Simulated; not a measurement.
# CH5 (doublet): one geometry, many settings at distance C1–H5 along a hydrogen transfer = 1.249 Å

Aim: run CH5 (doublet) at one geometry under a spread of methods and options, and see what each costs and gives.

Method: the settings change from run to run; program: unnamed code, Gaussian basis.

7 further runs of the same task are left out: 7 that didn't finish.

## (1) What is computed

The geometry derives from fragments relaxed apart (PBE0/def2-TZVP) and kept rigid, so it is no stationary point. A hydrogen atom is moved between rigid fragments.

6 atoms, charge 0, spin multiplicity 2.

Atoms are counted from 1 here; the program's logs count them from 0.

Bond lengths: C1–H2 1.090 Å, C1–H3 1.090 Å, C1–H4 1.090 Å, C1–H5 1.249 Å. Angles: H2–C1–H3 109.5°, H2–C1–H4 109.5°, H2–C1–H5 109.5°, H3–C1–H4 109.5°, H3–C1–H5 109.5°, H4–C1–H5 109.5°.

## (2) HF/cc-pVDZ

Input file in.yaml:

```yaml
crystal:
  periodic: [false, false, false]
  atoms:
    - {symbol: C, position_ang: [-0.134392, 0.000000, 0.000000]}
    - {symbol: H, position_ang: [-0.497598, 1.027301, 0.000000]}
    - {symbol: H, position_ang: [-0.497598, -0.513650, 0.889668]}
    - {symbol: H, position_ang: [-0.497598, -0.513650, -0.889669]}
    - {symbol: H, position_ang: [1.114608, 0.000000, 0.000000]}
    - {symbol: H, position_ang: [1.979608, 0.000000, 0.000000]}
basis:
  gaussian: {orbitals: cc-pVDZ}
magnetization: {spin_polarized: false, initial_magnetization: 1}
hamiltonian: {xc: hf}
output: {orbitals: {seedname: orbitals}}
```

Run with:

```bash
dft run in.yaml --threads 1 --pin off --events-out ev --progress --plain --max-ram 2393MiB
```

Standard output:

```text
Functional definition: HF
  name "HF"
  cite "Fock, Z. Phys. 61, 126 (1930) doi:10.1007/BF01340294"
  parent pbe
  exchange = exact_x
  correlation = 0
345 factors; integrals over basis functions are off by at most 1.4e-3 eV
mean field evaluation 1: about -1105.1078 eV, gradient 1.6e1 eV
mean field evaluation 2: about -1105.1075 eV, gradient 1.6e1 eV
mean field evaluation 4: about -1105.9848 eV, gradient 2.0e0 eV
mean field evaluation 8: about -1106.0062 eV, gradient 6.2e-2 eV
mean field -1106.00628101 eV, -40.6449811490 hartree, gradient 2.4e-5 eV, S^2 0.750000; 0 other end points of the search recorded, 0 dependent functions left out
reference -1106.00628101 eV, -40.6449811490 hartree; 6, 5 occupied and 33, 34 virtual orbitals, 345 factors
Total energy: -1106.00628101 eV, -40.6449811490 hartree
```

Wall time 0.18 s (1 thread of Intel Xeon 6975P-C, shared host).

## (3) MRCISD+Q(relaxed)(3,2)/6-31G*

Edit in.yaml of step 2 so:

```diff
@@ -10,5 +10,5 @@
 basis:
-  gaussian: {orbitals: cc-pVDZ}
+  gaussian: {orbitals: "6-31G*"}
 magnetization: {spin_polarized: false, initial_magnetization: 1}
-hamiltonian: {xc: hf}
-output: {orbitals: {seedname: orbitals}}
+correlation: {method: fic_mrcisd_q_relaxed, electrons: valence, active_space: {window: {electrons: 3, orbitals: 2}}}
+accuracy: high
```

The command is unchanged.

Standard output, shortened:

```text
Functional definition: HF
  name "HF"
  cite "Fock, Z. Phys. 61, 126 (1930) doi:10.1007/BF01340294"
  parent pbe
[...]
558 factors; integrals over basis functions are off by at most 1.7e-9 eV
[...]
mean field -1105.82547831 eV, -40.6383367725 hartree, gradient 2.8e-8 eV, S^2 0.750000; 0 other end points of the search recorded, 0 dependent functions left out
reference -1105.82547831 eV, -40.6383367725 hartree; 6, 5 occupied and 19, 20 virtual orbitals, 558 factors
state -1105.82547831 eV, -40.6383367725 hartree
contracted CI cycle   1: correlation 0.00000000 eV, 0.0000000000 hartree, residual 1.89e1 eV
contracted CI cycle   2: correlation -4.32666823 eV, -0.1590021245 hartree, residual 3.11e0 eV
contracted CI cycle   3: correlation -4.47705023 eV, -0.1645285613 hartree, residual 7.18e-1 eV
contracted CI cycle   4: correlation -4.48608506 eV, -0.1648605851 hartree, residual 1.71e-1 eV
contracted CI cycle   5: correlation -4.48658864 eV, -0.1648790913 hartree, residual 4.15e-2 eV
contracted CI cycle   6: correlation -4.48661883 eV, -0.1648802009 hartree, residual 9.54e-3 eV
contracted CI cycle   7: correlation -4.48662036 eV, -0.1648802570 hartree, residual 2.27e-3 eV
contracted CI cycle   8: correlation -4.48662045 eV, -0.1648802606 hartree, residual 7.88e-4 eV
contracted CI cycle   9: correlation -4.48662047 eV, -0.1648802611 hartree, residual 2.73e-4 eV
contracted CI cycle  10: correlation -4.48662047 eV, -0.1648802611 hartree, residual 7.83e-5 eV
contracted CI cycle  11: correlation -4.48662047 eV, -0.1648802611 hartree, residual 2.25e-5 eV
contracted CI cycle  12: correlation -4.48662047 eV, -0.1648802611 hartree, residual 5.78e-6 eV
contracted CI cycle  13: correlation -4.48662047 eV, -0.1648802611 hartree, residual 1.41e-6 eV
state -1105.82547831 eV, -40.6383367725 hartree; corrected -1110.61950086 eV, -40.8145138518 hartree
WARN: 1 active orbitals are nearly empty or full. The corrections depend on them more than the energy does, and are more stable in an active space without them
Total energy: -1110.61950086 eV, -40.8145138518 hartree
```

Run time: 0.36 s. Hardware: 1 thread of Intel Xeon 6975P-C, shared host.

From the report: 2 determinants; active occupations 2.00, 1.00. The report marks this result as in doubt.

## (4) MP2 on ROHF/6-31G

Edit in.yaml of step 3 so:

```diff
@@ -10,5 +10,6 @@
 basis:
-  gaussian: {orbitals: "6-31G*"}
+  gaussian: {orbitals: 6-31G}
 magnetization: {spin_polarized: false, initial_magnetization: 1}
-correlation: {method: fic_mrcisd_q_relaxed, electrons: valence, active_space: {window: {electrons: 3, orbitals: 2}}}
+correlation: {method: mp2, electrons: all}
 accuracy: high
+output: {forces: true}
```

Launched as before.

Standard output, shortened:

```text
Functional definition: HF
  name "HF"
  cite "Fock, Z. Phys. 61, 126 (1930) doi:10.1007/BF01340294"
  parent pbe
[...]
463 factors; integrals over basis functions are off by at most 3.3e-9 eV
[...]
mean field -1105.46285151 eV, -40.6250104835 hartree, gradient 2.2e-8 eV, S^2 0.750000; 0 other end points of the search recorded, 0 dependent functions left out
[...]
reference -1105.46285151 eV, -40.6250104835 hartree; 6, 5 occupied and 13, 14 virtual orbitals, 463 factors
second order -2.95178756 eV of doubles, -0.12722562 eV of singles
[...]
Total energy: -1108.54186469 eV, -40.7381621306 hartree
Atom 0 at    -0.134392     0.000000     0.000000 Å, force    -1.343864     0.000017     0.000000 eV/Å
Atom 1 at    -0.497598     1.027301     0.000000 Å, force     0.262065     0.328438     0.000000 eV/Å
Atom 2 at    -0.497598    -0.513650     0.889668 Å, force     0.262059    -0.164227     0.284447 eV/Å
Atom 3 at    -0.497598    -0.513650    -0.889669 Å, force     0.262059    -0.164227    -0.284447 eV/Å
Atom 4 at     1.114608     0.000000     0.000000 Å, force    -1.669723    -0.000000    -0.000000 eV/Å
Atom 5 at     1.979608     0.000000     0.000000 Å, force     2.227404     0.000000     0.000000 eV/Å
Dipole moment:    -0.144287    -0.000000    -0.000000 e Å
```

Wall time 0.24 s (1 thread of Intel Xeon 6975P-C, shared host).

## (5) NEVPT2(1,6)/def2-mTZVP

Edit in.yaml of step 4 so:

```diff
@@ -10,6 +10,5 @@
 basis:
-  gaussian: {orbitals: 6-31G}
+  gaussian: {orbitals: def2-mTZVP}
 magnetization: {spin_polarized: false, initial_magnetization: 1}
-correlation: {method: mp2, electrons: all}
-accuracy: high
-output: {forces: true}
+correlation: {method: sc_nevpt2, electrons: all, active_space: {window: {electrons: 1, orbitals: 6}, states: [{multiplicity: 2, weights: [1, 1, 1, 1]}], root: 3}}
+scf: {lower_state_search: off}
```

Same command.

Standard output, shortened:

```text
Functional definition: HF
  name "HF"
  cite "Fock, Z. Phys. 61, 126 (1930) doi:10.1007/BF01340294"
  parent pbe
[...]
610 factors; integrals over basis functions are off by at most 2.3e-7 eV
[...]
mean field -1106.16456738 eV, -40.6507980661 hartree, gradient 5.2e-6 eV, S^2 0.750000; 0 other end points of the search recorded, 0 dependent functions left out
reference -1106.16456738 eV, -40.6507980661 hartree; 6, 5 occupied and 28, 29 virtual orbitals, 610 factors
state -1105.75669183 eV, -40.6358089160 hartree
state -1098.99225625 eV, -40.3872204936 hartree
state -1097.68086125 eV, -40.3390276160 hartree
state -1097.49469721 eV, -40.3321862139 hartree
state -1105.75669183 eV, -40.6358089160 hartree; corrected -1110.95259391 eV, -40.8267547955 hartree
state -1098.99225625 eV, -40.3872204936 hartree; corrected -1103.76740467 eV, -40.5627039613 hartree
state -1097.68086125 eV, -40.3390276160 hartree; corrected -1102.42541597 eV, -40.5133867862 hartree
state -1097.49469721 eV, -40.3321862139 hartree; corrected -1102.17855272 eV, -40.5043147290 hartree
WARN: 2 active orbitals are nearly empty or full. The corrections depend on them more than the energy does, and are more stable in an active space without them
Total energy: -1102.17855272 eV, -40.5043147290 hartree
Checks for a lower state left out: stability, starts, cluster_reference, orbital_swaps, neighbouring_geometries, increment
```

Wall time 1.5 s (1 thread of Intel Xeon 6975P-C, shared host).

From the report: 6 determinants; active occupations (of the averaged states) 0.25, 0.25, 0.25, 0.25, 0.00, 0.00. The report marks this result as in doubt.

## (6) BCCD/cc-pVDZ

Edit in.yaml of step 5 so:

```diff
@@ -10,5 +10,6 @@
 basis:
-  gaussian: {orbitals: def2-mTZVP}
+  gaussian: {orbitals: cc-pVDZ}
 magnetization: {spin_polarized: false, initial_magnetization: 1}
-correlation: {method: sc_nevpt2, electrons: all, active_space: {window: {electrons: 1, orbitals: 6}, states: [{multiplicity: 2, weights: [1, 1, 1, 1]}], root: 3}}
-scf: {lower_state_search: off}
+hamiltonian: {xc: {name: PBE0}}
+correlation: {method: bccd, electrons: all}
+output: {forces: true}
```

Launched as before.

Standard output, shortened:

```text
Functional definition: PBE0
  name "PBE0"
  cite "Adamo & Barone, J. Chem. Phys. 110, 6158 (1999) doi:10.1063/1.478522"
  cite "Perdew, Burke & Ernzerhof, Phys. Rev. Lett. 77, 3865 (1996) doi:10.1103/PhysRevLett.77.3865"
  parent pbe
[...]
345 factors; integrals over basis functions are off by at most 1.4e-3 eV
[...]
mean field -1113.80453085 eV, -40.9315615448 hartree, gradient 3.2e-6 eV, S^2 0.750000; 0 other end points of the search recorded, 0 dependent functions left out
reference -1105.90781815 eV, -40.6413627057 hartree; 6, 5 occupied and 33, 34 virtual orbitals, 345 factors
second order -4.93368481 eV of doubles, -0.21925583 eV of singles
cycle   1  -5.60760252 eV  change   -4.5e-1 eV  update   4.8e-2
[...]
cycle  10  -5.78488880 eV  change   -2.4e-6 eV  update   2.8e-6
[...]
Total energy: -1111.69270694 eV, -40.8539534478 hartree
Atom 0 at    -0.134392     0.000000     0.000000 Å, force    -1.311584     0.000017    -0.000000 eV/Å
Atom 1 at    -0.497598     1.027301     0.000000 Å, force     0.180595     0.518603     0.000000 eV/Å
Atom 2 at    -0.497598    -0.513650     0.889668 Å, force     0.180589    -0.259310     0.449136 eV/Å
Atom 3 at    -0.497598    -0.513650    -0.889669 Å, force     0.180589    -0.259310    -0.449136 eV/Å
Atom 4 at     1.114608     0.000000     0.000000 Å, force    -1.539474    -0.000000     0.000000 eV/Å
Atom 5 at     1.979608     0.000000     0.000000 Å, force     2.309286    -0.000000     0.000000 eV/Å
Dipole moment:    -0.155150    -0.000000    -0.000000 e Å
```

Wall time 2.7 s (1 thread of Intel Xeon 6975P-C, shared host).

From the report: correlation -5.7849 eV; largest double amplitude 0.04.

## (7) NEVPT4(SD)(1,2)/6-31G*

Edit in.yaml of step 6 so:

```diff
@@ -10,6 +10,5 @@
 basis:
-  gaussian: {orbitals: cc-pVDZ}
+  gaussian: {orbitals: "6-31G*", fitting: {mean_field: def2-universal-jkfit}}
 magnetization: {spin_polarized: false, initial_magnetization: 1}
-hamiltonian: {xc: {name: PBE0}}
-correlation: {method: bccd, electrons: all}
-output: {forces: true}
+hamiltonian: {pseudopotentials: {relativity: scalar}}
+correlation: {method: fic_nevpt4_sd, electrons: valence, active_space: {window: {electrons: 1, orbitals: 2}}}
```

Launched as before.

Standard output:

```text
Functional definition: HF
  name "HF"
  cite "Fock, Z. Phys. 61, 126 (1930) doi:10.1007/BF01340294"
  parent pbe
  exchange = exact_x
  correlation = 0
165 factors; integrals over basis functions are off by at most 5.5e-2 eV
mean field evaluation 1: about -1105.4939 eV, gradient 1.5e1 eV
mean field evaluation 2: about -1106.0954 eV, gradient 5.4e0 eV
mean field evaluation 4: about -1106.2053 eV, gradient 3.2e-1 eV
mean field evaluation 8: about -1106.2093 eV, gradient 2.1e-6 eV
mean field -1106.20931168 eV, -40.6524423887 hartree, gradient 2.1e-6 eV, S^2 0.750000; 0 other end points of the search recorded, 0 dependent functions left out
reference -1106.20931168 eV, -40.6524423887 hartree; 6, 5 occupied and 19, 20 virtual orbitals, 165 factors
state -1106.20931168 eV, -40.6524423887 hartree
state -1106.20931168 eV, -40.6524423887 hartree; corrected -1110.95331808 eV, -40.8267814083 hartree
WARN: 1 active orbitals are nearly empty or full. The corrections depend on them more than the energy does, and are more stable in an active space without them
Total energy: -1110.95331808 eV, -40.8267814083 hartree
Relativity: scalar
```

Run time: 0.21 s. Hardware: 1 thread of Intel Xeon 6975P-C, shared host.

From the report: 2 determinants; active occupations 1.00, 0.00. The report marks this result as in doubt.

## (8) CCSD/6-31G

Input file in.yaml:

```yaml
crystal:
  periodic: [false, false, false]
  atoms:
    - {symbol: C, position_ang: [-0.134392, 0.000000, 0.000000]}
    - {symbol: H, position_ang: [-0.497598, 1.027301, 0.000000]}
    - {symbol: H, position_ang: [-0.497598, -0.513650, 0.889668]}
    - {symbol: H, position_ang: [-0.497598, -0.513650, -0.889669]}
    - {symbol: H, position_ang: [1.114608, 0.000000, 0.000000]}
    - {symbol: H, position_ang: [1.979608, 0.000000, 0.000000]}
basis:
  gaussian: {orbitals: 6-31G}
magnetization: {spin_polarized: true, initial_magnetization: 1}
hamiltonian: {xc: {name: r2SCAN}}
correlation: {method: ccsd, electrons: valence}
accuracy: high
```

Launched as before.

Standard output, shortened:

```text
Functional definition: r2SCAN
  name "r2SCAN"
  cite "Furness, Kaplan, Ning, Perdew & Sun, J. Phys. Chem. Lett. 11, 8208 (2020) doi:10.1021/acs.jpclett.0c02405"
  cite "Furness, Kaplan, Ning, Perdew & Sun, J. Phys. Chem. Lett. 11, 9248 (2020) doi:10.1021/acs.jpclett.0c03077"
  parent r2scan
[...]
463 factors; integrals over basis functions are off by at most 3.3e-9 eV
[...]
mean field -1114.36765264 eV, -40.9522558891 hartree, gradient 1.2e-8 eV, S^2 0.757546; 0 other end points of the search recorded, 0 dependent functions left out
1 core orbitals not correlated: weight in the atoms' cores, before any rotation towards them, 1.000 or more for the frozen orbitals, at most 0.000 for the correlated occupied ones
reference -1105.60184079 eV, -40.6301182451 hartree; 5, 4 occupied and 13, 14 virtual orbitals, 463 factors
second order -2.85921970 eV of doubles, -0.07008795 eV of singles
cycle   1  -3.29371651 eV  change   -3.7e-1 eV  update   4.6e-2
[...]
cycle  20  -3.48807016 eV  change   7.2e-10 eV  update  5.1e-10
Total energy: -1109.08991095 eV, -40.7583024592 hartree
```

Wall time 2.2 s (1 thread of Intel Xeon 6975P-C, shared host).

From the report: ⟨S²⟩ of the determinant 0.758 (pure doublet: 0.75); correlation -3.4881 eV; T1 0.008; largest double amplitude 0.06. The orbitals are Kohn-Sham ones, so correlation energy and T1 don't compare with those on Hartree-Fock orbitals.

## (9) CISD/x2c-TZVPPall

Edit in.yaml of step 8 so:

```diff
@@ -10,6 +10,4 @@
 basis:
-  gaussian: {orbitals: 6-31G}
-magnetization: {spin_polarized: true, initial_magnetization: 1}
-hamiltonian: {xc: {name: r2SCAN}}
-correlation: {method: ccsd, electrons: valence}
-accuracy: high
+  gaussian: {orbitals: x2c-TZVPPall, fitting: {mean_field: def2-universal-jkfit}}
+magnetization: {spin_polarized: false, initial_magnetization: 1}
+correlation: {active_space: {ras: {orbitals: [4, 1, 95], electrons: 9, max_holes: 2, max_particles: 2}, fixed_orbitals: true}}
```

The command is unchanged.

Standard output:

```text
Functional definition: HF
  name "HF"
  cite "Fock, Z. Phys. 61, 126 (1930) doi:10.1007/BF01340294"
  parent pbe
  exchange = exact_x
  correlation = 0
165 factors; integrals over basis functions are off by at most 1.0e0 eV
mean field evaluation 1: about -1105.6757 eV, gradient 1.9e1 eV
mean field evaluation 2: about -1106.5995 eV, gradient 8.6e0 eV
mean field evaluation 4: about -1106.8520 eV, gradient 3.6e-1 eV
mean field evaluation 8: about -1106.8561 eV, gradient 1.2e-6 eV
mean field -1106.85612058 eV, -40.6762121773 hartree, gradient 1.2e-6 eV, S^2 0.750000; 0 other end points of the search recorded, 0 dependent functions left out
reference -1106.85612058 eV, -40.6762121773 hartree; 6, 5 occupied and 95, 96 virtual orbitals, 165 factors
state -1113.08217151 eV, -40.9050153287 hartree
Total energy: -1113.08217151 eV, -40.9050153287 hartree
Relativity: scalar
```

Run time: 20 s. Hardware: 1 thread of Intel Xeon 6975P-C, shared host; peak memory 0.63 GiB.

From the report: 193,239 determinants.

## (10) The runs in one table

Where basis and cores are those of an earlier UCCSDT(Q)/cc-pVDZ run (-1111.7618 eV), and the state is the same kind, the miss against it is given. † marks a result that the program doubts.

| level | correlated | functions | energy (eV) | from UCCSDT(Q) (meV) | time |
| --- | --- | --- | --- | --- | --- |
| HF/cc-pVDZ |  | 39 | -1106.0063 | 5755.5 | 0.18 s |
| MRCISD+Q(relaxed)(3,2)/6-31G* † | valence | 25 | -1110.6195 |  | 0.36 s |
| MP2 on ROHF/6-31G | all | 19 | -1108.5419 |  | 0.24 s |
| NEVPT2(1,6)/def2-mTZVP (excited root 3 of an average) † | all | 34 | -1102.1786 |  | 1.5 s |
| BCCD/cc-pVDZ (on PBE0 orbitals) | all | 39 | -1111.6927 |  | 2.7 s |
| NEVPT4(SD)(1,2)/6-31G* (relativity set) † | valence | 25 | -1110.9533 |  | 0.21 s |
| CCSD/6-31G (on r2SCAN orbitals) | valence | 19 | -1109.0899 |  | 2.2 s |
| CISD/x2c-TZVPPall | outside noble gas | 101 | -1113.0822 |  | 20 s |

## (11) What came out

| quantity | value |
| --- | --- |
| runs | 8 |
| quickest | HF/cc-pVDZ, 0.18 s |
| slowest | CISD/x2c-TZVPPall, 20 s |

Total energies in different bases, with other cores or another treatment of relativity can't be set against each other. CISD/x2c-TZVPPall took 111 times as long as HF/cc-pVDZ; the jobs differ in more than the method. Hartree-Fock, CASSCF and CASCI lack dynamic correlation by design.
